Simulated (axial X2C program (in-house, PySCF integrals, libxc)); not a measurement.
# N₂: from the state search to constants

What are the state, bond length, wavenumber and bond energy of N₂, and what does spin–orbit coupling change?

The runs use an in-house X2C program for linear molecules on PySCF integrals; all-electron X2C, N dyall-av3z.

All values are calculated.

## Step 1: Input

task.json

```json
{"zs": [7, 7], "q": 0, "bas": ["dyall-av3z", "dyall-av3z"], "levels": ["PBE0", "HF", "PBE"], "cc": true, "r0": 1.2, "thr": -2.0, "nmax": 90, "npts": 10, "nst": 2, "ntry": 6}
```

Keys: zs atomic numbers; q charge; bas basis sets; levels methods (HF also brings MP2); cc coupled cluster on or off; r0 starting distance in Å; thr threshold in hartree for freezing inner shells (an s shell follows its p shell); nmax most natural virtual spinors; npts points asked for on the curve; nst determinants followed; ntry starts of the search.

The run is started by

```bash
> python so2c.py task.json out
```

Spin-free means the one-electron spin-free X2C Hamiltonian; two-component (2c) means X2C with spin–orbit coupling and atomic mean-field two-electron Coulomb and Gaunt terms. Basis: N dyall-av3z contracted to [7s7p3d2f]; Gaussian nuclei, density fitting. Masses: N 14.003 u.

Notation: σ, π±, δ± give the projection m of an orbital's angular momentum (0, ±1, ±2), α and β its spin, Λ and M_S the sums; ω is the projection of a spinor's total angular momentum and Ω the sum. Logs are in hartree.

After this run come: PBE0, spin-free; HF, spin-free; PBE, spin-free; Correlated methods, spin-free; PBE0, 2c; HF, 2c; PBE, 2c; MP2 and beyond, 2c.

Q: Predict the outcome of this session. Wanted: for each run, Hamiltonian; Re; ωe; De.

As calculated:

Lowest determinant that the search found at its distance, spin-free: M_S = 0, Λ = 0 (closed shell).

Lowest determinant that the search found at its distance, 2c: Ω = 0 (closed shell).

```json
{"Hamiltonian": "spin-free", "level": "PBE0", "Re (Å)": "1.089", "ωe (cm⁻¹)": "2480", "De (eV)": "9.76"}
{"Hamiltonian": "spin-free", "level": "HF", "Re (Å)": "1.066", "ωe (cm⁻¹)": "2730", "De (eV)": "5.05"}
{"Hamiltonian": "spin-free", "level": "MP2", "Re (Å)": "1.113", "ωe (cm⁻¹)": "2190", "De (eV)": "10.01"}
{"Hamiltonian": "spin-free", "level": "CCSD", "Re (Å)": "1.096", "ωe (cm⁻¹)": "2419", "De (eV)": "9.12"}
{"Hamiltonian": "spin-free", "level": "CCSD(T)", "Re (Å)": "1.103", "ωe (cm⁻¹)": "2342", "De (eV)": "9.49"}
{"Hamiltonian": "spin-free", "level": "PBE", "Re (Å)": "1.103", "ωe (cm⁻¹)": "2349", "De (eV)": "10.54"}
{"Hamiltonian": "2c", "level": "PBE0", "Re (Å)": "1.089", "ωe (cm⁻¹)": "2480", "De (eV)": "9.76"}
{"Hamiltonian": "2c", "level": "HF", "Re (Å)": "1.066", "ωe (cm⁻¹)": "2730", "De (eV)": "5.06"}
{"Hamiltonian": "2c", "level": "MP2", "Re (Å)": "1.113", "ωe (cm⁻¹)": "2190", "De (eV)": "10.02"}
{"Hamiltonian": "2c", "level": "CCSD", "Re (Å)": "1.096", "ωe (cm⁻¹)": "2419", "De (eV)": "9.12"}
{"Hamiltonian": "2c", "level": "CCSD(T)", "Re (Å)": "1.103", "ωe (cm⁻¹)": "2342", "De (eV)": "9.49"}
{"Hamiltonian": "2c", "level": "PBE", "Re (Å)": "1.103", "ωe (cm⁻¹)": "2349", "De (eV)": "10.55"}
```

Measured (Huber and Herzberg, Constants of Diatomic Molecules, 1979): Re = 1.097685 Å, ωe = 2358.57 cm⁻¹.

Differences from the measured constants (2c results):

| level | Re (mÅ) | ωe (%) |
| --- | --- | --- |
| PBE0 | -8 | +5.1 |
| HF | -32 | +15.7 |
| MP2 | +16 | -7.1 |
| CCSD | -1 | +2.6 |
| CCSD(T) | +6 | -0.7 |
| PBE | +5 | -0.4 |

What this shows: Against the measured constants, the bond length is nearest at CCSD (-1 mÅ) and farthest at HF (-32 mÅ); the wavenumber is nearest at PBE (-0.4 %) and farthest at HF (+15.7 %). Hartree–Fock makes the bond too short and too stiff against this reference, as it mostly does. At CCSD(T), going from spin-free to two-component changes Re by 0 mÅ, ωe by 0.0 %, which is small (part of it comes from the scalar share of the two-electron terms). De moves by 0.00 eV; both De rest on single-determinant atoms, which can miss part of an open shell's spin–orbit lowering.

De refers to N + N, each in the lowest determinant found, which need not be this curve's own limit. Each curve is one determinant whose occupation by symmetry is held fixed; it was picked as the lowest of a PBE0 search that is not exhaustive. Closed shells are restricted here (equal orbitals for both partners), which fails at long range if the bond breaks into open shells. De is counted from the lowest determinant-based energies of the atoms at the same level, without counterpoise correction. Coupled cluster ran in a truncated set of natural virtual spinors; the MP2 energy of the rest was added.

**Sources of the measured values.**

Huber and Herzberg, Constants of Diatomic Molecules, 1979 reports, for the gas: bond length Re 1.09769 Å; harmonic wavenumber ωe 2358.57 cm⁻¹.

Run times: 11 timed runs behind this (inputs of 2 atoms) needed 0.3 to 14 s of wall time each (median 0.89 s), on one thread (processor not recorded).
